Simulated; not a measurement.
# BSiNH (quartet): trial inputs and their diagnosis at a displaced geometry (v1)

4 inputs are run for BSiNH (quartet) as typed; the log has to tell whether the result can be used and what must change.

Method: the settings change from run to run; program: unnamed code, Gaussian basis.

20 further runs of the same task are left out: 9 that didn't finish, 11 set aside as unsound or not needed.

## (1) The geometry

The geometry is a PBE0/def2-TZVP stationary point (not a proven minimum) with its atoms shifted at random (size 0.040 Å).

4 atoms, charge 0, spin multiplicity 4.

Atoms are counted from 1 here; the program's logs count them from 0.

Bond lengths: N1–B2 1.317 Å, N1–Si3 1.846 Å, B2–Si3 2.097 Å, B2–H4 1.170 Å. Angles: B2–N1–Si3 81.2°, N1–B2–Si3 60.4°, N1–B2–H4 153.5°, Si3–B2–H4 146.0°, N1–Si3–B2 38.4°.

## (2) Input 1

in.yaml reads:

```yaml
crystal:
  periodic: [false, false, false]
  atoms:
    - {symbol: N, position_ang: [-0.023346, -0.778684, 0.696127]}
    - {symbol: B, position_ang: [-0.024179, 0.438941, 1.197361]}
    - {symbol: Si, position_ang: [0.023785, 0.175987, -0.882602]}
    - {symbol: H, position_ang: [-0.078992, 1.209100, 2.076727]}
basis:
  gaussian: {orbitals: cc-pVDZ, point_charges: [{charge: 1.00, position_ang: [4.491, 0.768, 0.925]}]}
magnetization: {spin_polarized: false, initial_magnetization: 3}
correlation: {method: sc_nevpt2, electrons: all, active_space: {window: {electrons: 2, orbitals: 200}}}
```

The run is started by

```sh
> dft run in.yaml --threads 1 --pin off --events-out ev --progress --plain --max-ram 2393MiB
```

The log of the run:

```text
Functional definition: HF
  name "HF"
  cite "Fock, Z. Phys. 61, 126 (1930) doi:10.1007/BF01340294"
  parent pbe
  exchange = exact_x
  correlation = 0
496 factors; integrals over basis functions are off by at most 6.9e-4 eV
mean field evaluation 1: about -10024.1800 eV, gradient 2.8e1 eV
mean field evaluation 2: about -10024.3162 eV, gradient 2.8e1 eV
mean field evaluation 4: about -10027.5024 eV, gradient 4.3e0 eV
mean field evaluation 8: about -10027.7858 eV, gradient 4.7e-1 eV
mean field evaluation 16: about -10027.8050 eV, gradient 1.4e-4 eV
mean field evaluation 32: about -10027.6001 eV, gradient 1.6e0 eV
mean field -10027.80502456 eV, -368.5150375623 hartree, gradient 3.7e-6 eV, S^2 3.750000; 5 other end points of the search recorded, 0 dependent functions left out
reference -10027.80502456 eV, -368.5150375623 hartree; 15, 12 occupied and 36, 39 virtual orbitals, 496 factors
Error: 2 electrons in 200 orbitals form no window around the highest filled level of the reference
```

Wall time 0.75 s (1 thread of Arm Neoverse V2, shared host).

**Diagnosis.** The run stopped with an error. The active window can't be built from these electrons and orbitals. Fix: choose counts that fit the spin, the electrons and the basis.

## (3) Input 2

in.yaml reads:

```yaml
crystal:
  periodic: [false, false, false]
  atoms:
    - {symbol: N, position_ang: [-0.023346, -0.778684, 0.696127]}
    - {symbol: B, position_ang: [-0.024179, 0.438941, 1.197361]}
    - {symbol: Si, position_ang: [0.023785, 0.175987, -0.882602]}
    - {symbol: H, position_ang: [-0.078992, 1.209100, 2.076727]}
basis:
  gaussian: {orbitals: cc-pVDZ}
magnetization: {spin_polarized: false, initial_magnetization: 3}
correlation: {method: sc_nevpt2, electrons: valence, active_space: {window: {electrons: 5, orbitals: 5}, states: [{multiplicity: 4, irrep: Sigma, weights: [1]}]}}
accuracy: high
```

Same command.

The log of the run:

```text
Functional definition: HF
  name "HF"
  cite "Fock, Z. Phys. 61, 126 (1930) doi:10.1007/BF01340294"
  parent pbe
  exchange = exact_x
  correlation = 0
1109 factors; integrals over basis functions are off by at most 3.1e-9 eV
mean field evaluation 1: about -10024.2503 eV, gradient 2.8e1 eV
mean field evaluation 2: about -10024.3534 eV, gradient 2.8e1 eV
mean field evaluation 4: about -10027.4340 eV, gradient 4.4e0 eV
mean field evaluation 8: about -10027.7121 eV, gradient 5.3e-1 eV
mean field evaluation 16: about -10027.7342 eV, gradient 1.0e-4 eV
mean field evaluation 32: about -10027.6722 eV, gradient 9.5e-1 eV
mean field -10027.73423413 eV, -368.5124360620 hartree, gradient 5.0e-8 eV, S^2 3.750000; 4 other end points of the search recorded, 0 dependent functions left out
reference -10027.73423413 eV, -368.5124360620 hartree; 15, 12 occupied and 36, 39 virtual orbitals, 1109 factors
Error: the irrep Sigma is not accepted for these orbitals, which take A, or 1 to 1
```

Wall time 1.2 s (1 thread of Arm Neoverse V2, shared host).

**Diagnosis.** The run stopped with an error. The symmetry label isn't in the molecule's group. Fix: name an irrep that the log lists.

## (4) Input 3

in.yaml reads:

```yaml
crystal:
  periodic: [false, false, false]
  atoms:
    - {symbol: N, position_ang: [-0.023346, -0.778684, 0.696127]}
    - {symbol: B, position_ang: [-0.024179, 0.438941, 1.197361]}
    - {symbol: Si, position_ang: [0.023785, 0.175987, -0.882602]}
    - {symbol: H, position_ang: [-0.078992, 1.209100, 2.076727]}
basis:
  gaussian: {orbitals: def2-mTZVP}
magnetization: {spin_polarized: false, initial_magnetization: 3}
hamiltonian: {xc: {name: PBE0}}
correlation: {method: CCSDT(Q), electrons: outside_noble_gas}
scf: {lower_state_search: off}
```

Same command.

The log of the run:

```text
Error: YAML parse error: error: line 12 column 23: unknown variant `CCSDT(Q)`, expected one of mp2, rpa, ccsd, ccsd_t, bccd, bccd_t, ccsdt, ccsdt_q, ccsdt_q_b, ccsdtq, fci, sc_nevpt2, fic_nevpt4_sd, fic_mrcisd_q, fic_mrcisd_q_relaxed
  --> <input>:12:23
   |
10 | magnetization: {spin_polarized: false, initial_magnetization: 3}
11 | hamiltonian: {xc: {name: PBE0}}
12 | correlation: {method: CCSDT(Q), electrons: outside_noble_gas}
   |                       ^ unknown variant `CCSDT(Q)`, expected one of mp2, rpa, ccsd, ccsd_t, bccd, bccd_t, ccsdt, ccsdt_q, ccsdt_q_b, ccsdtq, fci, sc_nevpt2, fic_nevpt4_sd, fic_mrcisd_q, fic_mrcisd_q_relaxed
13 | scf: {lower_state_search: off}
   |
```

It took 0.03 s on 1 thread of Arm Neoverse V2, shared host.

Diagnosis: The run was refused. The method's name isn't one that the program knows. To mend it, name one from the list in the message.

## (5) Input 4

in.yaml reads:

```yaml
crystal:
  periodic: [false, false, false]
  atoms:
    - {symbol: N, position_ang: [-0.023346, -0.778684, 0.696127]}
    - {symbol: B, position_ang: [-0.024179, 0.438941, 1.197361]}
    - {symbol: Si, position_ang: [0.023785, 0.175987, -0.882602]}
    - {symbol: H, position_ang: [-0.078992, 1.209100, 2.076727]}
basis:
  gaussian: {orbitals: aug-cc-pVDZ}
magnetization: {spin_polarized: false, initial_magnetization: 3}
correlation: {active_space: {window: {electrons: 5, orbitals: 5}, states: [{multiplicity: 4, weights: [-1, 1]}]}}
```

Same command.

The log of the run:

```text
Error: set 0 asks for 2 states and needs as many positive weights; it has [-1.0, 1.0]
```

Wall time 0.03 s (1 thread of Arm Neoverse V2, shared host).

Diagnosis: The run was refused. The list of states asked for (weights, spin or count) can't be met. To mend it, mend what the message names.

## (6) Summary

```csv
input,level,ended,cause,time
1,"NEVPT2(2,200)/cc-pVDZ",stopped by an error,the active window can't be built from these electrons and orbitals,0.75 s
2,"NEVPT2(5,5)/cc-pVDZ",stopped by an error,the symmetry label isn't in the molecule's group,1.2 s
3,'CCSDT(Q)'/def2-mTZVP,refused,the method's name isn't one that the program knows,0.03 s
4,"CASSCF(5,5)/aug-cc-pVDZ",refused,"the list of states asked for (weights, spin or count) can't be met",0.03 s
```

2 stopped by an error, 2 refused.
